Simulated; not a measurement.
# SiH₃+ (singlet): one geometry, many settings at scale of all distances = 1.000

What do other methods and options give for SiH₃+ (singlet) at this geometry, and how long do they take?

Method: the settings change from run to run; program: unnamed code, Gaussian basis.

8 further runs of the same task are left out: 2 for a known fault of the program, 6 that didn't finish.

## 1. The geometry

The geometry derives from a PBE0/def2-TZVP stationary point (not a proven minimum). All distances are scaled together.

4 atoms, charge 1, spin multiplicity 1.

Atoms are counted from 1 here; the program's logs count them from 0.

Bond lengths: Si1–H2 1.472 Å, Si1–H3 1.472 Å, Si1–H4 1.472 Å. Angles: H2–Si1–H3 120.0°, H2–Si1–H4 120.0°, H3–Si1–H4 120.0°.

## 2. CCSD on RHF/6-31G*

Input file in.yaml:

```yaml
crystal:
  periodic: [false, false, false]
  atoms:
    - {symbol: Si, position_ang: [0.000000, 0.000000, 0.000000]}
    - {symbol: H, position_ang: [1.471943, 0.014227, -0.000096]}
    - {symbol: H, position_ang: [-0.748293, 1.267623, -0.002905]}
    - {symbol: H, position_ang: [-0.723650, -1.281850, 0.003001]}
basis:
  gaussian: {orbitals: "6-31G*"}
total_charge: 1
magnetization: {spin_polarized: false}
correlation: {method: ccsd, electrons: valence}
scf: {lower_state_search: full}
```

Launch:

```
$ dft run in.yaml --threads 1 --pin off --events-out ev --progress --plain --max-ram 2393MiB
```

The program printed:

```text
Functional definition: HF
  name "HF"
  cite "Fock, Z. Phys. 61, 126 (1930) doi:10.1007/BF01340294"
  parent pbe
  exchange = exact_x
  correlation = 0
261 factors; integrals over basis functions are off by at most 9.4e-4 eV
mean field evaluation 1: about -7899.9512 eV, gradient 7.5e0 eV
mean field evaluation 2: about -7899.9549 eV, gradient 7.5e0 eV
mean field evaluation 4: about -7900.2412 eV, gradient 1.6e-1 eV
mean field evaluation 8: about -7900.2413 eV, gradient 1.0e-5 eV
mean field -7900.24131094 eV, -290.3285132012 hartree, gradient 1.0e-6 eV, S^2 0.000000; 0 other end points of the search recorded, 0 dependent functions left out
5 core orbitals not correlated: weight in the atoms' cores, before any rotation towards them, 1.000 or more for the frozen orbitals, at most 0.000 for the correlated occupied ones
reference -7900.24131094 eV, -290.3285132012 hartree; 3, 3 occupied and 17, 17 virtual orbitals, 261 factors
second order -1.70916480 eV of doubles, -0.00000000 eV of singles
cycle   1  -2.09576413 eV  change   -3.9e-1 eV  update   4.8e-2
cycle   2  -2.26161764 eV  change   -1.7e-1 eV  update   1.8e-2
cycle   3  -2.26359183 eV  change   -2.0e-3 eV  update   3.3e-3
cycle   4  -2.26428501 eV  change   -6.9e-4 eV  update   6.8e-4
cycle   5  -2.26426943 eV  change    1.6e-5 eV  update   2.3e-4
cycle   6  -2.26420262 eV  change    6.7e-5 eV  update   5.0e-5
cycle   7  -2.26422463 eV  change   -2.2e-5 eV  update   1.3e-5
cycle   8  -2.26422326 eV  change    1.4e-6 eV  update   3.0e-6
Total energy: -7902.50553420 eV, -290.4117218712 hartree
```

Run time: 0.15 s. Hardware: 1 thread of Arm Neoverse V2, shared host.

From the report: correlation -2.2642 eV; T1 0.011; largest double amplitude 0.05.

## 3. MRCISD+Q(relaxed)(6,6)/def2-SVP

in.yaml: that of step 2 with these lines changed.

```diff
@@ -8,6 +8,4 @@
 basis:
-  gaussian: {orbitals: "6-31G*"}
+  gaussian: {orbitals: def2-SVP}
 total_charge: 1
-magnetization: {spin_polarized: false}
-correlation: {method: ccsd, electrons: valence}
-scf: {lower_state_search: full}
+correlation: {method: fic_mrcisd_q_relaxed, electrons: outside_noble_gas, active_space: {window: {electrons: 6, orbitals: 6}}}
```

The command is unchanged.

The program printed, cut to the lines that bear on the results:

```text
Functional definition: HF
  name "HF"
  cite "Fock, Z. Phys. 61, 126 (1930) doi:10.1007/BF01340294"
  parent pbe
[...]
322 factors; integrals over basis functions are off by at most 1.1e-3 eV
[...]
mean field -7898.22726116 eV, -290.2544982369 hartree, gradient 2.5e-6 eV, S^2 0.000000; 0 other end points of the search recorded, 0 dependent functions left out
reference -7898.22726116 eV, -290.2544982369 hartree; 8, 8 occupied and 25, 25 virtual orbitals, 322 factors
state -7899.43934012 eV, -290.2990413172 hartree
contracted CI cycle   1: correlation 0.00000000 eV, 0.0000000000 hartree, residual 1.03e1 eV
contracted CI cycle   2: correlation -1.64909825 eV, -0.0606032429 hartree, residual 2.40e0 eV
contracted CI cycle   3: correlation -1.73574821 eV, -0.0637875703 hartree, residual 8.86e-1 eV
contracted CI cycle   4: correlation -1.74776190 eV, -0.0642290653 hartree, residual 3.01e-1 eV
contracted CI cycle   5: correlation -1.74915922 eV, -0.0642804158 hartree, residual 9.38e-2 eV
contracted CI cycle   6: correlation -1.74930580 eV, -0.0642858023 hartree, residual 3.60e-2 eV
contracted CI cycle   7: correlation -1.74932656 eV, -0.0642865655 hartree, residual 1.28e-2 eV
contracted CI cycle   8: correlation -1.74932909 eV, -0.0642866583 hartree, residual 5.08e-3 eV
contracted CI cycle   9: correlation -1.74932953 eV, -0.0642866744 hartree, residual 2.12e-3 eV
contracted CI cycle  10: correlation -1.74932959 eV, -0.0642866768 hartree, residual 6.80e-4 eV
state -7899.43934012 eV, -290.2990413172 hartree; corrected -7901.25012367 eV, -290.3655863854 hartree
Total energy: -7901.25012367 eV, -290.3655863854 hartree
```

Run time: 1.1 s. Hardware: 1 thread of Arm Neoverse V2, shared host.

From the report: 208 determinants; active occupations 1.99, 1.97, 1.97, 0.03, 0.02, 0.02.

## 4. CCSD(T) on RHF/cc-pVDZ

in.yaml: that of step 3 with these lines changed.

```diff
@@ -8,4 +8,6 @@
 basis:
-  gaussian: {orbitals: def2-SVP}
+  gaussian: {orbitals: cc-pVDZ}
 total_charge: 1
-correlation: {method: fic_mrcisd_q_relaxed, electrons: outside_noble_gas, active_space: {window: {electrons: 6, orbitals: 6}}}
+magnetization: {spin_polarized: false}
+correlation: {method: ccsd_t, electrons: outside_noble_gas}
+scf: {lower_state_search: full}
```

The command is unchanged.

The program printed, cut to the lines that bear on the results:

```text
Functional definition: HF
  name "HF"
  cite "Fock, Z. Phys. 61, 126 (1930) doi:10.1007/BF01340294"
  parent pbe
[...]
311 factors; integrals over basis functions are off by at most 1.2e-3 eV
[...]
mean field -7900.73690624 eV, -290.3467259926 hartree, gradient 4.1e-7 eV, S^2 0.000000; 0 other end points of the search recorded, 0 dependent functions left out
5 core orbitals not correlated: weight in the atoms' cores, before any rotation towards them, 1.000 or more for the frozen orbitals, at most 0.000 for the correlated occupied ones
reference -7900.73690624 eV, -290.3467259926 hartree; 3, 3 occupied and 25, 25 virtual orbitals, 311 factors
second order -2.27569038 eV of doubles, -0.00000000 eV of singles
cycle   1  -2.76450790 eV  change   -4.9e-1 eV  update   4.9e-2
[...]
cycle   8  -2.95182646 eV  change    3.4e-6 eV  update   3.4e-6
perturbative correction -0.04178695 eV, -0.0015356422 hartree
Total energy: -7903.73051966 eV, -290.4567392566 hartree
```

It took 0.21 s on 1 thread of Arm Neoverse V2, shared host.

From the report: correlation -2.9936 eV; T1 0.009; largest double amplitude 0.05.

## 5. MP2 on RHF/6-31G*

in.yaml: that of step 4 with these lines changed.

```diff
@@ -8,6 +8,5 @@
 basis:
-  gaussian: {orbitals: cc-pVDZ}
+  gaussian: {orbitals: "6-31G*"}
 total_charge: 1
 magnetization: {spin_polarized: false}
-correlation: {method: ccsd_t, electrons: outside_noble_gas}
-scf: {lower_state_search: full}
+correlation: {method: mp2, electrons: all}
```

The command is unchanged.

The program printed:

```text
Functional definition: HF
  name "HF"
  cite "Fock, Z. Phys. 61, 126 (1930) doi:10.1007/BF01340294"
  parent pbe
  exchange = exact_x
  correlation = 0
261 factors; integrals over basis functions are off by at most 9.4e-4 eV
mean field evaluation 1: about -7899.9512 eV, gradient 7.5e0 eV
mean field evaluation 2: about -7899.9549 eV, gradient 7.5e0 eV
mean field evaluation 4: about -7900.2412 eV, gradient 1.6e-1 eV
mean field evaluation 8: about -7900.2413 eV, gradient 1.0e-5 eV
mean field -7900.24131094 eV, -290.3285132012 hartree, gradient 1.0e-6 eV, S^2 0.000000; 0 other end points of the search recorded, 0 dependent functions left out
reference -7900.24131094 eV, -290.3285132012 hartree; 8, 8 occupied and 17, 17 virtual orbitals, 261 factors
second order -1.97124546 eV of doubles, -0.00000000 eV of singles
Total energy: -7902.21255640 eV, -290.4009551356 hartree
```

It took 0.09 s on 1 thread of Arm Neoverse V2, shared host.

## 6. CCSDT on RHF/cc-pVDZ

in.yaml: that of step 5 with these lines changed.

```diff
@@ -8,5 +8,6 @@
 basis:
-  gaussian: {orbitals: "6-31G*"}
+  gaussian: {orbitals: cc-pVDZ}
 total_charge: 1
 magnetization: {spin_polarized: false}
-correlation: {method: mp2, electrons: all}
+hamiltonian: {pseudopotentials: {relativity: scalar}}
+correlation: {method: ccsdt, electrons: all, diis_vectors: 4}
```

Launched as before.

The program printed, cut to the lines that bear on the results:

```text
Functional definition: HF
  name "HF"
  cite "Fock, Z. Phys. 61, 126 (1930) doi:10.1007/BF01340294"
  parent pbe
[...]
609 factors; integrals over basis functions are off by at most 2.0e-7 eV
[...]
mean field -7915.49705466 eV, -290.8891514420 hartree, gradient 3.0e-6 eV, S^2 0.000000; 0 other end points of the search recorded, 0 dependent functions left out
reference -7915.49705466 eV, -290.8891514420 hartree; 8, 8 occupied and 25, 25 virtual orbitals, 609 factors
second order -2.45601528 eV of doubles, -0.00000000 eV of singles
cycle   1  -2.93800425 eV  change   -4.8e-1 eV  update   5.2e-2
[...]
cycle  11  -3.18470175 eV  change    4.7e-7 eV  update   3.1e-7
Total energy: -7918.68175641 eV, -291.0061870726 hartree
Relativity: scalar
```

Run time: 2.4 s. Hardware: 1 thread of Arm Neoverse V2, shared host.

From the report: correlation -3.1847 eV; T1 0.006; largest double amplitude 0.05.

[end of part 1 of 2]
